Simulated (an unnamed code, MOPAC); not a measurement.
Diatomic N2, closed-shell singlet (the spin of the measured ground state).

Constants: fifth-degree fit in 1/R to seven points, most abundant isotopes. In def2 and cc sets the state is the lowest found near the PBE0 minimum, followed along R. The singlet is held restricted. HF and MP2 rows in def2 and cc sets belong to the determinant that coupled cluster picked by its CCSD energy.

Correlated levels freeze the cores. CBS(a, b) extrapolates the correlation energy as X⁻³ and adds the Hartree–Fock energy of set b. The state that PM7 reach isn't checked; PM7 holds dispersion and hydrogen-bond terms.

Codes used: unnamed code (Gaussian basis) for Hartree–Fock, density functionals and correlated methods; MOPAC for PM7 (differences of heats of formation).

D_e counts from each atom's lowest state at the same level, without counterpoise or zero-point energy.

```csv
level,r_e (Å),ω_e (cm⁻¹),ω_e x_e (cm⁻¹),D_e (eV)
PM7,1.119,2521,8.2,-
PBE/def2-TZVPP,1.103,2354,13,10.55
wB97M-V/def2-TZVPP,1.089,(withheld),12,9.98
MP2/aug-cc-pV5Z,1.110,2206,19,-
SCS-MP2/aug-cc-pVTZ,1.110,2237,18,-
CCSD(T)/aug-cc-pVTZ,1.104,2340,14,9.44
CCSD(T)/aug-cc-pV5Z,1.100,2359,14,9.77
"CCSD(T)/CBS(aug-cc-pVQZ, aug-cc-pV5Z)",(withheld),(withheld),14,9.85
```

Problem. Some entries are withheld; supply them.

Solution. 
- CCSD(T)/CBS(aug-cc-pVQZ, aug-cc-pV5Z), r_e (Å): 1.099
- CCSD(T)/CBS(aug-cc-pVQZ, aug-cc-pV5Z), ω_e (cm⁻¹): 2363
- wB97M-V/def2-TZVPP, ω_e (cm⁻¹): 2491

Measured for the ground state: r_e 1.0977 Å [Huber and Herzberg (1979), NIST Chemistry WebBook]. ω_e 2358.6 cm-1, ω_e x_e 14.324 cm-1, B_e 1.9982 cm-1, α_e 0.017318 cm-1 [Irikura, J. Phys. Chem. Ref. Data 36, 389 (2007)]. D_0 9.759 eV [from 0 K enthalpies of formation in NIST CCCBDB].

The unnamed code is an electronic-structure program.
